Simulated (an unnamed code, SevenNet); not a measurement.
**How well does each level of theory give the elastic constant C12 of grey tin (α-Sn)?**

Reference value: 29.3 GPa (measured, low temperature, zero-point motion not removed; as tabulated in Tanner et al. (2021), arXiv:2110.11888).

```
level (code)           value (GPa)  cell (Å³/atom)  difference (%)
---------------------  -----------  --------------  --------------
SevenNet-l3i5                 22.6           36.82             -23
LDA (unnamed code)                  34.1           33.89           +16.4
BLYP (unnamed code)                 19.4           39.52             -34
PBE (unnamed code)                  26.1           36.84           -10.9
PBE+SOC (unnamed code)              25.7           36.85           -12.3
PBEsol (unnamed code)               31.4           34.94            +7.2
PBEsol+SOC (unnamed code)           30.9           34.96            +5.5
revPBE (unnamed code)               23.4           37.77             -20
RPBE (unnamed code)                 22.5           38.13             -23
PBE-D3(BJ) (unnamed code)           30.2           35.47            +3.1
r²SCAN (unnamed code)               31.0           35.38            +5.8
r²SCAN+rVV10 (unnamed code)         33.4           34.84           +14.0
```

Once the reference is moved by up to 5.0 % (a margin picked here for doubts on the reference and the settings, and for temperature and zero-point motion) and values within 1.7 % count as equal, the nearest can be PBE-D3(BJ) (+3.1 %), PBEsol+SOC (+5.5 %), r²SCAN (+5.8 %), PBEsol (+7.2 %), PBE (-10.9 %) or PBE+SOC (-12.3 %). Farthest off of all the levels in the table: BLYP (-34 %).

The reference isn't brought to a static lattice, while the calculations are for one, so the differences are not the levels' errors alone.  LDA, BLYP, PBE, PBE+SOC, PBEsol, PBEsol+SOC, revPBE, RPBE, PBE-D3(BJ), r²SCAN, r²SCAN+rVV10: the solid has no gap at this level, which affects its response. PBE-D3(BJ): the dispersion coefficients are held fixed in the derivatives. Each level is taken at its own relaxed cell. Cutoffs differ between the levels. The unnamed code's density-functional and Hartree–Fock values are scalar-relativistic unless marked +SOC, with PAW data made under PBE.

Machine-learned potentials (SevenNet-l3i5) are trained on DFT data: a solid inside that data is no test of them.

Differences are worked out from the printed values.

The unnamed code is a first-principles code.
